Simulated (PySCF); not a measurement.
CHO (SMILES [CH-]=O), charge -1, singlet, at the geometry of the source list (in this run its highest filled SCF level lies above zero, so its values depend strongly on the basis, on diffuse functions most of all); DF-TPSS/cc-pVQZ in PySCF.

Here is a job for PySCF.
```python
from pyscf import gto, scf, dft

mol = gto.Mole()
mol.atom = '''
    O     0.00000000    0.31146300    1.00926000
    C     0.00000000    0.31146300   -0.21085500
    H     0.00000000   -0.62292700   -0.79840500
'''
mol.basis = 'cc-pvqz'
mol.charge = -1
mol.verbose = 4
mol.build()

mf = dft.RKS(mol)
mf.xc = 'tpss'
mf = mf.density_fit(auxbasis='def2-universal-jkfit')
mf.kernel()
mf.analyze()
```

Problem. Predict the main parts of the log of this PySCF run.

Solution. 
```
PySCF version 2.14.0

[INPUT] verbose = 4
[INPUT] num. atoms = 3
[INPUT] num. electrons = 16
[INPUT] charge = -1
[INPUT] spin (= nelec alpha-beta = 2S) = 0
[INPUT] symmetry False subgroup None
[INPUT] Mole.unit = angstrom
[INPUT] Symbol           X                Y                Z      unit          X                Y                Z       unit  Magmom
[...]
nuclear repulsion = 25.7751230965647
number of shells = 38
number of NR pGTOs = 168
number of NR cGTOs = 140
basis = cc-pvqz
ecp = {}

******** <class 'pyscf.df.df_jk.DFRKS'> ********
method = DFRKS
initial guess = minao
damping factor = 0
level_shift factor = 0
DIIS = <class 'pyscf.scf.diis.CDIIS'>
diis_start_cycle = 1
diis_space = 8
diis_damp = 0
SCF conv_tol = 1e-09
SCF conv_tol_grad = None
SCF max_cycles = 50
direct_scf = False
XC library pyscf.dft.libxc version 7.1.2
    S. Lehtola, C. Steigemann, M. J. T. Oliveira, and M. A. L. Marques,  SoftwareX 7, 1–5 (2018)
XC functionals = tpss
    J. Tao, J. P. Perdew, V. N. Staroverov, and G. E. Scuseria,  Phys. Rev. Lett. 91, 146401 (2003)
    J. P. Perdew, J. Tao, V. N. Staroverov, and G. E. Scuseria,  J. Chem. Phys. 120, 6898 (2004)
    J. Tao, J. P. Perdew, V. N. Staroverov, and G. E. Scuseria,  Phys. Rev. Lett. 91, 146401 (2003)
    J. P. Perdew, J. Tao, V. N. Staroverov, and G. E. Scuseria,  J. Chem. Phys. 120, 6898 (2004)
radial grids:
    Treutler-Ahlrichs [JCP 102, 346 (1995); DOI:10.1063/1.469408] (M4) radial grids

becke partition: Becke, JCP 88, 2547 (1988); DOI:10.1063/1.454033
pruning grids: <function nwchem_prune>
grids dens level: 3
symmetrized grids: False
atomic radii adjust function: <function treutler_atomic_radii_adjust>
small_rho_cutoff = 0
Set gradient conv threshold to 3.16228e-05
Initial guess from minao.
tot grids = 38008
init E= -114.016320211049
[...]
cycle= 1 E= -113.745744095249  delta_E= 0.271  |g|= 0.856  |ddm|= 1.73
[...]
cycle= 2 E= -111.760732767868  delta_E= 1.99  |g|= 2.67  |ddm|= 57.6
[...]
cycle= 3 E= -113.88425631465  delta_E= -2.12  |g|= 0.277  |ddm|= 55.6
[...]
cycle= 4 E= -113.888675078631  delta_E= -0.00442  |g|= 0.27  |ddm|= 1.24
[...]
cycle= 5 E= -113.905329105555  delta_E= -0.0167  |g|= 0.0586  |ddm|= 2.32
[...]
cycle= 6 E= -113.906434814745  delta_E= -0.00111  |g|= 0.0106  |ddm|= 0.693
[...]
cycle= 7 E= -113.906460484474  delta_E= -2.57e-05  |g|= 0.00214  |ddm|= 0.0896
[...]
cycle= 8 E= -113.906461558084  delta_E= -1.07e-06  |g|= 0.000299  |ddm|= 0.0215
[...]
cycle= 9 E= -113.906461575991  delta_E= -1.79e-08  |g|= 5.77e-05  |ddm|= 0.000603
[...]
cycle= 10 E= -113.906461576756  delta_E= -7.65e-10  |g|= 9.57e-06  |ddm|= 0.000769
[...]
Extra cycle  E= -113.906461576681  delta_E= 7.45e-11  |g|= 2.17e-05  |ddm|= 0.000113
converged SCF energy = -113.906461576681
**** SCF Summaries ****
Total Energy =                        -113.906461576681309
Nuclear Repulsion Energy =              25.775123096564744
One-electron Energy =                 -210.511518630854908
Two-electron Energy =                   70.829933957608858
Two-electron Coulomb Energy =           85.400064651217320
DFT Exchange-Correlation Energy =      -14.570130693608462
HOMO-LUMO gap [eV] =                     1.611048730187734
**** MO energy ****
[...]
 ** Mulliken pop on meta-lowdin orthogonal AOs  **
 ** Mulliken pop  **
 ** Mulliken atomic charges  **
charge of    0O =     -0.51120
charge of    1C =     -0.40501
charge of    2H =     -0.08379

WARN: System has nonzero charge -1; the dipole moment is origin-dependent.
Location of origin: [0. 0. 0.]

Dipole moment(X, Y, Z, Debye):  0.00000, -1.92621, -0.33047
```
